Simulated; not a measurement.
# Computed properties of PbO

PbO:
```
CELL_PARAMETERS angstrom
      3.98419     0.00000     0.00000
      0.00000     3.98419     0.00000
      0.00000     0.00000     5.11982
ATOMIC_POSITIONS crystal
  Pb 0.50000 0.00000 0.23142
  Pb 0.00000 0.50000 0.76858
  O  0.50000 0.50000 0.00000
  O  0.00000 0.00000 0.00000
```

Space group P4/nmm (No. 129); conventional cell a = 3.9842 Å, b = 3.9842 Å, c = 5.1198 Å, α = 90.00°, β = 90.00°, γ = 90.00°.

Method: the unnamed program at the r²SCAN+D4 level (PAW). Geometry: relaxed at this level of theory. Other levels are named where they apply.

Cell and energy:

Volume per atom: 20.32 Å³
Density: 9.12 g/cm³
Formation energy from the elements (no fitted shifts): -1.24 eV/atom

Electronic structure:

- Band gap: 1.64 eV (indirect)
- Valence-band maximum: on the M–Γ line, 91 % of the way from M
- Conduction-band minimum: at M
- Smallest direct gap on the standard path: 2.68 eV
- HSE06 gap on the r²SCAN+D4 cell: 2.01 eV
- Gap with spin–orbit coupling: 1.59 eV

Mechanics:

- Bulk modulus (Birch–Murnaghan fit): 19.3 GPa
- Pressure derivative B′: 9.9
- Elastic constants (relaxed ions, GPa): C11 = 72.0, C12 = 70.9, C13 = 15.5, C33 = 19.7, C44 = 17.8, C66 = 62.8
- Mechanical stability: marginal (the smallest eigenvalue of C is near zero)

Dielectric response:

Electronic dielectric constant ε∞ (DFPT): 6.02 (xx = yy), 5.54 (zz)
Static dielectric constant ε0 (ions relaxed, cell fixed): 19.2 (xx = yy), 8.09 (zz)
Born charges (a third of the trace): Pb +2.87, O -2.87 e

Phonons:

- Highest zone-centre frequency (without LO–TO term): 417 cm⁻¹
- Zone-centre stability: no imaginary mode at Γ

Charges:

- Bader charges: Pb +1.23, O -1.23 e

Measured values beside these (the calculation is for a static lattice, so differences also hold thermal and zero-point effects unless the basis says static lattice):

```tsv
quantity	measured	r²SCAN+D4	basis and source
gap (eV)	2.03	1.64 (1.59 with spin–orbit coupling); HSE06 2.01	optical gap; temperature not stated; as given in Jiangang He, Cesare Franchini, Journal of Physics Condensed Matter (2017), arXiv:1706.08159
a (Å)	3.975	3.984	room temperature; as given in P. Canepa, P. Ugliengo, M. Alfredsson, The Journal of Physical Chemistry C (2012), arXiv:1204.2842
c (Å)	5.023	5.120	room temperature; as given in P. Canepa, P. Ugliengo, M. Alfredsson, The Journal of Physical Chemistry C (2012), arXiv:1204.2842
B₀ (GPa)	23.1	19.3	temperature not stated; as given in P. Canepa, P. Ugliengo, M. Alfredsson, The Journal of Physical Chemistry C (2012), arXiv:1204.2842
ΔH_f (eV/atom)	-1.14	-1.24	room temperature; 298 K; as given in arXiv:1811.08952
```

Symmetry was held in the r²SCAN+D4 relaxation. The references are the lowest solids computed at this level, not always the standard phases (solids in place of the gases). Spin–orbit coupling is left out wherever it is not named.

Potentials: the later of the program's two PAW sets.
